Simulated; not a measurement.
# Mg₂H (quartet): PBE, BLYP, r2SCAN, B97M-V, PBE0, B3LYP over vertical spin and charge gaps, def2-QZVPP

Aim: run Mg₂H (quartet) with these functionals over vertical spin and charge gaps, and hold them against the top wave-function level at the same points.

Program: an electronic-structure code, Gaussian basis. Level of theory: def2-QZVPP, all electrons in the functionals. These are calculated values, not measurements.

The runs, in order: PBE, BLYP, r2SCAN, B97M-V, PBE0, B3LYP, at charge 0, quartet; charge 0, doublet; charge 0, sextet; charge 1, triplet; charge 1, quintet.

**1. The system**

The geometry is a PBE0/def2-TZVP stationary point (not a proven minimum).

3 atoms, charge 0, spin multiplicity 4.

Atoms are counted from 1 here; the program's logs count them from 0.

Bond lengths: Mg1–H3 1.846 Å, Mg2–H3 1.846 Å. Angles: Mg1–H3–Mg2 100.7°.

No dispersion term is added; B97M-V holds VV10 nonlocal correlation. B3LYP takes the VWN-RPA correlation.

The geometry shown and the zero of energy belong to the point charge 0, quartet. The yardstick, UCCSD(T), and other wave-function levels (R restricted, U unrestricted, valence and pair active spaces) come from earlier runs.

**2. PBE, charge 0, quartet**

File in.yaml:

```yaml
crystal:
  periodic: [false, false, false]
  atoms:
    - {symbol: Mg, position_ang: [0.000000, -0.023934, 1.420565]}
    - {symbol: Mg, position_ang: [0.000000, -0.023934, -1.420565]}
    - {symbol: H, position_ang: [0.000000, 1.154280, 0.000000]}
basis:
  gaussian: {orbitals: "def2-QZVPP.json"}
magnetization: {spin_polarized: true, initial_magnetization: 3}
hamiltonian: {xc: {name: PBE}}
output: {orbitals: {seedname: orbitals}}
```

Run with:

```bash
> dft run in.yaml --threads 1 --pin off --events-out ev --progress --plain --max-ram 2393MiB
```

The log of the run (excerpt; [...] marks lines left out):

```text
Functional definition: PBE
  name "PBE"
  cite "Perdew, Burke & Ernzerhof, Phys. Rev. Lett. 77, 3865 (1996) doi:10.1103/PhysRevLett.77.3865"
  parent pbe
[...]
810 factors; their error is unknown
[...]
mean field -10895.83400217 eV, -400.4145141181 hartree, gradient 7.6e-7 eV, S^2 3.750758; 4 other end points of the search recorded, 0 dependent functions left out
reference -10895.83404912 eV, -400.4145158435 hartree; 14, 11 occupied and 142, 145 virtual orbitals, 810 factors
Total energy: -10895.83404912 eV, -400.4145158435 hartree
```

Wall time 11 s (1 thread of Arm Neoverse V2, shared host); peak memory 0.32 GiB.

From the report: ⟨S²⟩ of the determinant 3.751 (pure quartet: 3.75).

**3. PBE, charge 0, doublet**

Changes to in.yaml since step 2:

```diff
@@ -8,3 +8,3 @@
   gaussian: {orbitals: "def2-QZVPP.json"}
-magnetization: {spin_polarized: true, initial_magnetization: 3}
+magnetization: {spin_polarized: true, initial_magnetization: 1}
 hamiltonian: {xc: {name: PBE}}
```

The command is unchanged.

The log of the run (excerpt; [...] marks lines left out):

```text
Functional definition: PBE
  name "PBE"
  cite "Perdew, Burke & Ernzerhof, Phys. Rev. Lett. 77, 3865 (1996) doi:10.1103/PhysRevLett.77.3865"
  parent pbe
[...]
810 factors; their error is unknown
[...]
mean field -10896.79288825 eV, -400.4497525315 hartree, gradient 7.1e-6 eV, S^2 0.767102; 5 other end points of the search recorded, 0 dependent functions left out
reference -10896.79292839 eV, -400.4497540068 hartree; 13, 12 occupied and 143, 144 virtual orbitals, 810 factors
Total energy: -10896.79292839 eV, -400.4497540068 hartree
```

Wall time 15 s (1 thread of Arm Neoverse V2, shared host); peak memory 0.33 GiB.

From the report: ⟨S²⟩ of the determinant 0.767 (pure doublet: 0.75).

From charge 0, quartet: -0.959 eV.

**4. PBE, charge 0, sextet**

Changes to in.yaml since step 3:

```diff
@@ -8,3 +8,3 @@
   gaussian: {orbitals: "def2-QZVPP.json"}
-magnetization: {spin_polarized: true, initial_magnetization: 1}
+magnetization: {spin_polarized: true, initial_magnetization: 5}
 hamiltonian: {xc: {name: PBE}}
```

The command is unchanged.

The log of the run (excerpt; [...] marks lines left out):

```text
Functional definition: PBE
  name "PBE"
  cite "Perdew, Burke & Ernzerhof, Phys. Rev. Lett. 77, 3865 (1996) doi:10.1103/PhysRevLett.77.3865"
  parent pbe
[...]
810 factors; their error is unknown
[...]
mean field -10890.11440361 eV, -400.2043227479 hartree, gradient 3.4e-5 eV, S^2 8.750033; 0 other end points of the search recorded, 0 dependent functions left out
reference -10890.11444839 eV, -400.2043243937 hartree; 15, 10 occupied and 141, 146 virtual orbitals, 810 factors
Total energy: -10890.11444839 eV, -400.2043243937 hartree
```

It took 3.4 s on 1 thread of Arm Neoverse V2, shared host.

From the report: ⟨S²⟩ of the determinant 8.750 (pure sextet: 8.75).

From charge 0, quartet: +5.720 eV.

**5. PBE, charge 1, triplet**

Changes to in.yaml since step 4:

```diff
@@ -8,3 +8,4 @@
   gaussian: {orbitals: "def2-QZVPP.json"}
-magnetization: {spin_polarized: true, initial_magnetization: 5}
+total_charge: 1
+magnetization: {spin_polarized: true, initial_magnetization: 2}
 hamiltonian: {xc: {name: PBE}}
```

Launched as before.

The log of the run (excerpt; [...] marks lines left out):

```text
Functional definition: PBE
  name "PBE"
  cite "Perdew, Burke & Ernzerhof, Phys. Rev. Lett. 77, 3865 (1996) doi:10.1103/PhysRevLett.77.3865"
  parent pbe
[...]
810 factors; their error is unknown
[...]
mean field -10890.75723479 eV, -400.2279463582 hartree, gradient 1.3e-5 eV, S^2 2.001368; 0 other end points of the search recorded, 0 dependent functions left out
reference -10890.75728566 eV, -400.2279482274 hartree; 13, 11 occupied and 143, 145 virtual orbitals, 810 factors
Total energy: -10890.75728566 eV, -400.2279482274 hartree
```

Run time: 3.6 s. Hardware: 1 thread of Arm Neoverse V2, shared host.

From the report: ⟨S²⟩ of the determinant 2.001 (pure triplet: 2.00).

From charge 0, quartet: +5.077 eV.

**6. PBE, charge 1, quintet**

Changes to in.yaml since step 5:

```diff
@@ -9,3 +9,3 @@
 total_charge: 1
-magnetization: {spin_polarized: true, initial_magnetization: 2}
+magnetization: {spin_polarized: true, initial_magnetization: 4}
 hamiltonian: {xc: {name: PBE}}
```

Launched as before.

The log of the run (excerpt; [...] marks lines left out):

```text
Functional definition: PBE
  name "PBE"
  cite "Perdew, Burke & Ernzerhof, Phys. Rev. Lett. 77, 3865 (1996) doi:10.1103/PhysRevLett.77.3865"
  parent pbe
[...]
810 factors; their error is unknown
[...]
mean field -10884.60575901 eV, -400.0018837930 hartree, gradient 1.8e-6 eV, S^2 6.000046; 4 other end points of the search recorded, 0 dependent functions left out
reference -10884.60581207 eV, -400.0018857426 hartree; 14, 10 occupied and 142, 146 virtual orbitals, 810 factors
Total energy: -10884.60581207 eV, -400.0018857426 hartree
```

It took 8.5 s on 1 thread of Arm Neoverse V2, shared host; peak memory 0.28 GiB.

From the report: ⟨S²⟩ of the determinant 6.000 (pure quintet: 6.00).

From charge 0, quartet: +11.228 eV.

**7. BLYP, charge 0, quartet**

Changes to in.yaml since step 6:

```diff
@@ -8,5 +8,3 @@
   gaussian: {orbitals: "def2-QZVPP.json"}
-total_charge: 1
-magnetization: {spin_polarized: true, initial_magnetization: 4}
-hamiltonian: {xc: {name: PBE}}
-output: {orbitals: {seedname: orbitals}}
+magnetization: {spin_polarized: true, initial_magnetization: 3}
+hamiltonian: {xc: {name: BLYP}}
```

Same command.

The log of the run (excerpt; [...] marks lines left out):

```text
Functional definition: BLYP
  name "BLYP"
  cite "Becke, Phys. Rev. A 38, 3098 (1988) doi:10.1103/PhysRevA.38.3098"
  cite "Lee, Yang & Parr, Phys. Rev. B 37, 785 (1988) doi:10.1103/PhysRevB.37.785"
[...]
810 factors; their error is unknown
[...]
mean field -10902.70247235 eV, -400.6669257417 hartree, gradient 2.0e-6 eV, S^2 3.750901; 4 other end points of the search recorded, 0 dependent functions left out
reference -10902.70272724 eV, -400.6669351086 hartree; 14, 11 occupied and 142, 145 virtual orbitals, 810 factors
Total energy: -10902.70272724 eV, -400.6669351086 hartree
```

Wall time 13 s (1 thread of Arm Neoverse V2, shared host); peak memory 0.32 GiB.

From the report: ⟨S²⟩ of the determinant 3.751 (pure quartet: 3.75).

**8. BLYP, charge 0, doublet**

Changes to in.yaml since step 7:

```diff
@@ -8,3 +8,3 @@
   gaussian: {orbitals: "def2-QZVPP.json"}
-magnetization: {spin_polarized: true, initial_magnetization: 3}
+magnetization: {spin_polarized: true, initial_magnetization: 1}
 hamiltonian: {xc: {name: BLYP}}
```

Same command.

The log of the run (excerpt; [...] marks lines left out):

```text
Functional definition: BLYP
  name "BLYP"
  cite "Becke, Phys. Rev. A 38, 3098 (1988) doi:10.1103/PhysRevA.38.3098"
  cite "Lee, Yang & Parr, Phys. Rev. B 37, 785 (1988) doi:10.1103/PhysRevB.37.785"
[...]
810 factors; their error is unknown
[...]
mean field -10903.94419913 eV, -400.7125583592 hartree, gradient 5.6e-7 eV, S^2 0.758682; 5 other end points of the search recorded, 0 dependent functions left out
reference -10903.94445797 eV, -400.7125678713 hartree; 13, 12 occupied and 143, 144 virtual orbitals, 810 factors
Total energy: -10903.94445797 eV, -400.7125678713 hartree
```

Wall time 15 s (1 thread of Arm Neoverse V2, shared host); peak memory 0.33 GiB.

From the report: ⟨S²⟩ of the determinant 0.759 (pure doublet: 0.75).

From charge 0, quartet: -1.242 eV.

**9. BLYP, charge 0, sextet**

Changes to in.yaml since step 8:

```diff
@@ -8,3 +8,3 @@
   gaussian: {orbitals: "def2-QZVPP.json"}
-magnetization: {spin_polarized: true, initial_magnetization: 1}
+magnetization: {spin_polarized: true, initial_magnetization: 5}
 hamiltonian: {xc: {name: BLYP}}
```

The command is unchanged.

The log of the run (excerpt; [...] marks lines left out):

```text
Functional definition: BLYP
  name "BLYP"
  cite "Becke, Phys. Rev. A 38, 3098 (1988) doi:10.1103/PhysRevA.38.3098"
  cite "Lee, Yang & Parr, Phys. Rev. B 37, 785 (1988) doi:10.1103/PhysRevB.37.785"
[...]
810 factors; their error is unknown
[...]
mean field -10896.60006372 eV, -400.4426663608 hartree, gradient 8.1e-5 eV, S^2 8.750021; 0 other end points of the search recorded, 0 dependent functions left out
reference -10896.60039839 eV, -400.4426786600 hartree; 15, 10 occupied and 141, 146 virtual orbitals, 810 factors
Total energy: -10896.60039839 eV, -400.4426786600 hartree
```

It took 3.5 s on 1 thread of Arm Neoverse V2, shared host.

From the report: ⟨S²⟩ of the determinant 8.750 (pure sextet: 8.75).

From charge 0, quartet: +6.102 eV.

**10. BLYP, charge 1, triplet**

Changes to in.yaml since step 9:

```diff
@@ -8,3 +8,4 @@
   gaussian: {orbitals: "def2-QZVPP.json"}
-magnetization: {spin_polarized: true, initial_magnetization: 5}
+total_charge: 1
+magnetization: {spin_polarized: true, initial_magnetization: 2}
 hamiltonian: {xc: {name: BLYP}}
```

Same command.

The log of the run (excerpt; [...] marks lines left out):

```text
Functional definition: BLYP
  name "BLYP"
  cite "Becke, Phys. Rev. A 38, 3098 (1988) doi:10.1103/PhysRevA.38.3098"
  cite "Lee, Yang & Parr, Phys. Rev. B 37, 785 (1988) doi:10.1103/PhysRevB.37.785"
[...]
810 factors; their error is unknown
[...]
mean field -10897.93045155 eV, -400.4915572119 hartree, gradient 1.4e-5 eV, S^2 2.001636; 0 other end points of the search recorded, 0 dependent functions left out
reference -10897.93074101 eV, -400.4915678492 hartree; 13, 11 occupied and 143, 145 virtual orbitals, 810 factors
Total energy: -10897.93074101 eV, -400.4915678492 hartree
```

Wall time 3.6 s (1 thread of Arm Neoverse V2, shared host).

From the report: ⟨S²⟩ of the determinant 2.002 (pure triplet: 2.00).

From charge 0, quartet: +4.772 eV.

**11. BLYP, charge 1, quintet**

Changes to in.yaml since step 10:

```diff
@@ -9,3 +9,3 @@
 total_charge: 1
-magnetization: {spin_polarized: true, initial_magnetization: 2}
+magnetization: {spin_polarized: true, initial_magnetization: 4}
 hamiltonian: {xc: {name: BLYP}}
```

Launched as before.

The log of the run (excerpt; [...] marks lines left out):

```text
Functional definition: BLYP
  name "BLYP"
  cite "Becke, Phys. Rev. A 38, 3098 (1988) doi:10.1103/PhysRevA.38.3098"
  cite "Lee, Yang & Parr, Phys. Rev. B 37, 785 (1988) doi:10.1103/PhysRevB.37.785"
[...]
810 factors; their error is unknown
[...]
mean field -10891.37493516 eV, -400.2506464279 hartree, gradient 1.7e-6 eV, S^2 6.000019; 4 other end points of the search recorded, 0 dependent functions left out
reference -10891.37529105 eV, -400.2506595068 hartree; 14, 10 occupied and 142, 146 virtual orbitals, 810 factors
Total energy: -10891.37529105 eV, -400.2506595068 hartree
```

Wall time 11 s (1 thread of Arm Neoverse V2, shared host); peak memory 0.3 GiB.

From the report: ⟨S²⟩ of the determinant 6.000 (pure quintet: 6.00).

From charge 0, quartet: +11.327 eV.

**12. r2SCAN, charge 0, quartet**

Changes to in.yaml since step 11:

```diff
@@ -8,4 +8,3 @@
   gaussian: {orbitals: "def2-QZVPP.json"}
-total_charge: 1
-magnetization: {spin_polarized: true, initial_magnetization: 4}
-hamiltonian: {xc: {name: BLYP}}
+magnetization: {spin_polarized: true, initial_magnetization: 3}
+hamiltonian: {xc: {name: r2SCAN}}
```

The command is unchanged.

The log of the run (excerpt; [...] marks lines left out):

```text
Functional definition: r2SCAN
  name "r2SCAN"
  cite "Furness, Kaplan, Ning, Perdew & Sun, J. Phys. Chem. Lett. 11, 8208 (2020) doi:10.1021/acs.jpclett.0c02405"
  cite "Furness, Kaplan, Ning, Perdew & Sun, J. Phys. Chem. Lett. 11, 9248 (2020) doi:10.1021/acs.jpclett.0c03077"
  parent r2scan
[...]
810 factors; their error is unknown
[...]
mean field -10901.29210568 eV, -400.6150957225 hartree, gradient 6.0e-6 eV, S^2 3.752237; 4 other end points of the search recorded, 0 dependent functions left out
reference -10901.29213495 eV, -400.6150967983 hartree; 14, 11 occupied and 142, 145 virtual orbitals, 810 factors
Total energy: -10901.29213495 eV, -400.6150967983 hartree
```

Run time: 26 s. Hardware: 1 thread of Arm Neoverse V2, shared host; peak memory 0.35 GiB.

From the report: ⟨S²⟩ of the determinant 3.752 (pure quartet: 3.75).

**13. r2SCAN, charge 0, doublet**

Changes to in.yaml since step 12:

```diff
@@ -8,3 +8,3 @@
   gaussian: {orbitals: "def2-QZVPP.json"}
-magnetization: {spin_polarized: true, initial_magnetization: 3}
+magnetization: {spin_polarized: true, initial_magnetization: 1}
 hamiltonian: {xc: {name: r2SCAN}}
```

Launched as before.

The log of the run (excerpt; [...] marks lines left out):

```text
Functional definition: r2SCAN
  name "r2SCAN"
  cite "Furness, Kaplan, Ning, Perdew & Sun, J. Phys. Chem. Lett. 11, 8208 (2020) doi:10.1021/acs.jpclett.0c02405"
  cite "Furness, Kaplan, Ning, Perdew & Sun, J. Phys. Chem. Lett. 11, 9248 (2020) doi:10.1021/acs.jpclett.0c03077"
  parent r2scan
[...]
810 factors; their error is unknown
[...]
mean field -10902.07116576 eV, -400.6437256524 hartree, gradient 2.3e-5 eV, S^2 1.015631; 5 other end points of the search recorded, 0 dependent functions left out
reference -10902.07119877 eV, -400.6437268654 hartree; 13, 12 occupied and 143, 144 virtual orbitals, 810 factors
Total energy: -10902.07119877 eV, -400.6437268654 hartree
```

It took 42 s on 1 thread of Arm Neoverse V2, shared host; peak memory 0.38 GiB.

From the report: ⟨S²⟩ of the determinant 1.016 (pure doublet: 0.75).

From charge 0, quartet: -0.779 eV.

**14. r2SCAN, charge 0, sextet**

Changes to in.yaml since step 13:

```diff
@@ -8,3 +8,3 @@
   gaussian: {orbitals: "def2-QZVPP.json"}
-magnetization: {spin_polarized: true, initial_magnetization: 1}
+magnetization: {spin_polarized: true, initial_magnetization: 5}
 hamiltonian: {xc: {name: r2SCAN}}
```

Launched as before.

The log of the run (excerpt; [...] marks lines left out):

```text
Functional definition: r2SCAN
  name "r2SCAN"
  cite "Furness, Kaplan, Ning, Perdew & Sun, J. Phys. Chem. Lett. 11, 8208 (2020) doi:10.1021/acs.jpclett.0c02405"
  cite "Furness, Kaplan, Ning, Perdew & Sun, J. Phys. Chem. Lett. 11, 9248 (2020) doi:10.1021/acs.jpclett.0c03077"
  parent r2scan
[...]
810 factors; their error is unknown
[...]
mean field -10895.76584650 eV, -400.4120094435 hartree, gradient 1.6e-5 eV, S^2 8.750142; 0 other end points of the search recorded, 0 dependent functions left out
reference -10895.76587417 eV, -400.4120104604 hartree; 15, 10 occupied and 141, 146 virtual orbitals, 810 factors
Total energy: -10895.76587417 eV, -400.4120104604 hartree
```

Run time: 6.5 s. Hardware: 1 thread of Arm Neoverse V2, shared host; peak memory 0.25 GiB.

From the report: ⟨S²⟩ of the determinant 8.750 (pure sextet: 8.75).

From charge 0, quartet: +5.526 eV.

**15. r2SCAN, charge 1, triplet**

Changes to in.yaml since step 14:

```diff
@@ -8,3 +8,4 @@
   gaussian: {orbitals: "def2-QZVPP.json"}
-magnetization: {spin_polarized: true, initial_magnetization: 5}
+total_charge: 1
+magnetization: {spin_polarized: true, initial_magnetization: 2}
 hamiltonian: {xc: {name: r2SCAN}}
```

Same command.

The log of the run (excerpt; [...] marks lines left out):

```text
Functional definition: r2SCAN
  name "r2SCAN"
  cite "Furness, Kaplan, Ning, Perdew & Sun, J. Phys. Chem. Lett. 11, 8208 (2020) doi:10.1021/acs.jpclett.0c02405"
  cite "Furness, Kaplan, Ning, Perdew & Sun, J. Phys. Chem. Lett. 11, 9248 (2020) doi:10.1021/acs.jpclett.0c03077"
  parent r2scan
[...]
810 factors; their error is unknown
[...]
mean field -10896.16957327 eV, -400.4268461287 hartree, gradient 5.6e-5 eV, S^2 2.004085; 0 other end points of the search recorded, 0 dependent functions left out
reference -10896.16959264 eV, -400.4268468404 hartree; 13, 11 occupied and 143, 145 virtual orbitals, 810 factors
Total energy: -10896.16959264 eV, -400.4268468404 hartree
```

It took 7 s on 1 thread of Arm Neoverse V2, shared host.

From the report: ⟨S²⟩ of the determinant 2.004 (pure triplet: 2.00).

From charge 0, quartet: +5.123 eV.

**16. r2SCAN, charge 1, quintet**

Changes to in.yaml since step 15:

```diff
@@ -9,3 +9,3 @@
 total_charge: 1
-magnetization: {spin_polarized: true, initial_magnetization: 2}
+magnetization: {spin_polarized: true, initial_magnetization: 4}
 hamiltonian: {xc: {name: r2SCAN}}
```

Same command.

The log of the run (excerpt; [...] marks lines left out):

```text
Functional definition: r2SCAN
  name "r2SCAN"
  cite "Furness, Kaplan, Ning, Perdew & Sun, J. Phys. Chem. Lett. 11, 8208 (2020) doi:10.1021/acs.jpclett.0c02405"
  cite "Furness, Kaplan, Ning, Perdew & Sun, J. Phys. Chem. Lett. 11, 9248 (2020) doi:10.1021/acs.jpclett.0c03077"
  parent r2scan
[...]
810 factors; their error is unknown
[...]
mean field -10890.18553612 eV, -400.2069368195 hartree, gradient 1.2e-6 eV, S^2 6.000157; 4 other end points of the search recorded, 0 dependent functions left out
reference -10890.18555572 eV, -400.2069375398 hartree; 14, 10 occupied and 142, 146 virtual orbitals, 810 factors
Total energy: -10890.18555572 eV, -400.2069375398 hartree
```

Run time: 15 s. Hardware: 1 thread of Arm Neoverse V2, shared host; peak memory 0.32 GiB.

From the report: ⟨S²⟩ of the determinant 6.000 (pure quintet: 6.00).

From charge 0, quartet: +11.107 eV.

**17. B97M-V, charge 0, quartet**

Changes to in.yaml since step 16:

```diff
@@ -8,4 +8,3 @@
   gaussian: {orbitals: "def2-QZVPP.json"}
-total_charge: 1
-magnetization: {spin_polarized: true, initial_magnetization: 4}
-hamiltonian: {xc: {name: r2SCAN}}
+magnetization: {spin_polarized: true, initial_magnetization: 3}
+hamiltonian: {xc: {name: B97M-V}}
```

Same command.

The log of the run (excerpt; [...] marks lines left out):

```text
Functional definition: B97M-V
  name "B97M-V"
  cite "Mardirossian & Head-Gordon, J. Chem. Phys. 142, 074111 (2015) doi:10.1063/1.4907719"
  cite "Becke, J. Chem. Phys. 107, 8554 (1997) doi:10.1063/1.475007"
  cite "Vydrov & Van Voorhis, J. Chem. Phys. 133, 244103 (2010) doi:10.1063/1.3521275"
  # Of w^i u^j: cxij and so on, Table III.
[...]
  gx(w, u) = cx00 + cx01*u + cx02*u^2 + (cx10 + cx11*u)*w
[...]
  gos(w, u) = cos00 + cos01*u + cos03*u^3 + cos10*w + cos32*w^3*u^2
[...]
      + integral(e_c_pw_mod_opposite_spin*gos(b97_w_opposite, b97_u_opposite)) + vv10(b, c)
810 factors; their error is unknown
[...]
mean field -10900.13177960 eV, -400.5724545256 hartree, gradient 4.7e-6 eV, S^2 3.751240; 4 other end points of the search recorded, 0 dependent functions left out
reference -10900.13184194 eV, -400.5724568166 hartree; 14, 11 occupied and 142, 145 virtual orbitals, 810 factors
Total energy: -10900.13184194 eV, -400.5724568166 hartree
```

Run time: 52 s. Hardware: 1 thread of Arm Neoverse V2, shared host; peak memory 0.46 GiB.

From the report: ⟨S²⟩ of the determinant 3.751 (pure quartet: 3.75).

**18. B97M-V, charge 0, doublet**

Changes to in.yaml since step 17:

```diff
@@ -8,3 +8,3 @@
   gaussian: {orbitals: "def2-QZVPP.json"}
-magnetization: {spin_polarized: true, initial_magnetization: 3}
+magnetization: {spin_polarized: true, initial_magnetization: 1}
 hamiltonian: {xc: {name: B97M-V}}
```

Same command.

The log of the run (excerpt; [...] marks lines left out):

```text
Functional definition: B97M-V
  name "B97M-V"
  cite "Mardirossian & Head-Gordon, J. Chem. Phys. 142, 074111 (2015) doi:10.1063/1.4907719"
  cite "Becke, J. Chem. Phys. 107, 8554 (1997) doi:10.1063/1.475007"
  cite "Vydrov & Van Voorhis, J. Chem. Phys. 133, 244103 (2010) doi:10.1063/1.3521275"
  # Of w^i u^j: cxij and so on, Table III.
[...]
  gx(w, u) = cx00 + cx01*u + cx02*u^2 + (cx10 + cx11*u)*w
[...]
  gos(w, u) = cos00 + cos01*u + cos03*u^3 + cos10*w + cos32*w^3*u^2
[...]
      + integral(e_c_pw_mod_opposite_spin*gos(b97_w_opposite, b97_u_opposite)) + vv10(b, c)
810 factors; their error is unknown
[...]
mean field -10901.33817317 eV, -400.6167886715 hartree, gradient 1.8e-5 eV, S^2 0.785615; 6 other end points of the search recorded, 0 dependent functions left out
reference -10901.33823291 eV, -400.6167908671 hartree; 13, 12 occupied and 143, 144 virtual orbitals, 810 factors
Total energy: -10901.33823291 eV, -400.6167908671 hartree
```

Wall time 65 s (1 thread of Arm Neoverse V2, shared host); peak memory 0.47 GiB.

From the report: ⟨S²⟩ of the determinant 0.786 (pure doublet: 0.75).

From charge 0, quartet: -1.206 eV.

(Part 1 of 2 ends here.)
